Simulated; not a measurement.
## MgTe, first-principles data

MgTe:
```
MgTe
1.0
    0.00000     3.23256     3.23256
    3.23256     0.00000     3.23256
    3.23256     3.23256     0.00000
Te Mg
1 1
Cartesian
  4.84884   4.84884   4.84884
  0.00000   0.00000   0.00000
```

Space group F-43m (No. 216), zinc blende; conventional cell a = b = c = 6.4651 Å, α = β = γ = 90.00°.

Method: r²SCAN (plane waves, PAW). The cell and atoms are relaxed at this level. Other levels are named where they apply.

**Cell and energy**

```
Property                                                       Value
-----------------------------------------------------  -------------
Volume per atom                                             33.78 Å³
Density                                                   3.73 g/cm³
Formation energy from the elements (no fitted shifts)  -1.06 eV/atom
```

**Electronic structure**

```
Quantity                                                                                          Value
--------------------------------------------  ---------------------------------------------------------
Band gap                                                                               3.11 eV (direct)
Valence-band maximum                                                                               at Γ
Conduction-band minimum                                                                            at Γ
Electron effective mass                                                             0.19 mₑ (isotropic)
Hole effective mass, band 1 of 3 at the edge    0.90 along [100], 8.1 along [110], 2.2 along [111] (mₑ)
Hole effective mass, band 2 of 3 at the edge   0.90 along [100], 0.90 along [110], 2.2 along [111] (mₑ)
Hole effective mass, band 3 of 3 at the edge  0.23 along [100], 0.19 along [110], 0.18 along [111] (mₑ)
```

**Mechanics**

```
Item                                                                                         Result
-----------------------------------------------------------  --------------------------------------
Bulk modulus (Birch–Murnaghan fit)                                                         37.4 GPa
Pressure derivative B′                                                                          4.1
Elastic constants (relaxed ions, GPa)                            C11 = 48.4, C12 = 32.0, C44 = 19.2
Mechanical stability                                         stable (all eigenvalues of C positive)
Hill bulk and shear moduli                                                        37.5 and 13.6 GPa
Young's modulus                                                                            36.5 GPa
Poisson's ratio                                                                                0.34
Debye temperature from the elastic constants                                                  198 K
Piezoelectric stress constants (proper, relaxed ions, C/m²)                 e14 = e25 = e36 = -0.12
```

Measured values beside these (the calculation is for a static lattice, so differences also hold thermal and zero-point effects unless the basis says static lattice):

| quantity | measured | r²SCAN | basis and source |
|---|---|---|---|
| gap (eV) | 3.67 | 3.11 (no spin–orbit coupling) | 0 K or low temperature; 2 K; as given in arXiv:1206.3780 |

The r²SCAN relaxation kept the symmetry of its start. Signs of piezoelectric constants follow the polarity of the cell as given. The references are the lowest solids computed at this level, not always the standard phases. Scalar-relativistic: spin–orbit coupling is off unless named, which matters more the heavier the elements.

Potentials: the later of the program's two PAW sets.
